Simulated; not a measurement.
Rock-salt RbI was calculated with PBE (plane waves, PAW).

Run with plane-wave cutoff 520 eV, 8×8×8 k mesh, Fermi–Dirac smearing 0.01 eV, scalar-relativistic PAW data made under PBE.

Energies at three volumes about the minimum:

| V (Å³/atom) | E − E_lowest (meV/atom) |
|---|---|
| 51.423 | 0.65 |
| 52.473 | 0.00 |
| 53.522 | 0.58 |

Problem. Fit a parabola by hand: where is the minimum, what lattice constant follows, and what is the bulk modulus?

Solution. Slopes: (0.00 − 0.65)/(52.473 − 51.423) = -0.619 and (0.58 − 0.00)/(53.522 − 52.473) = 0.553 meV/Å³. Curvature E″ = 2 × (0.553 − (-0.619))/(53.522 − 51.423) = 1.117 meV/Å⁶. From the middle of the first interval, the slope vanishes at V0 = 51.9480 − (-0.619)/1.117 = 52.502 Å³/atom. B = V0 E″ = 52.502 × 1.117 meV/Å³ × 0.1602 GPa per meV/Å³ = 9.40 GPa. With 8 atoms in the cube, a = (8 × 52.502)^(1/3) = 7.489 Å. The full Birch–Murnaghan fit to all volumes gives V0 = 52.483 Å³/atom and B0 = 9.38 GPa.

Measured, for comparison: bulk modulus 13.1 GPa (4 K, zero-point motion not removed; as tabulated in Doll and Stoll (1998), arXiv:cond-mat/9801031); lattice constant a 7.263 Å (low temperature, zero-point motion not removed; as tabulated in Doll and Stoll (1998), arXiv:cond-mat/9801031). Computed (rounded) less measured: bulk modulus -28 %.
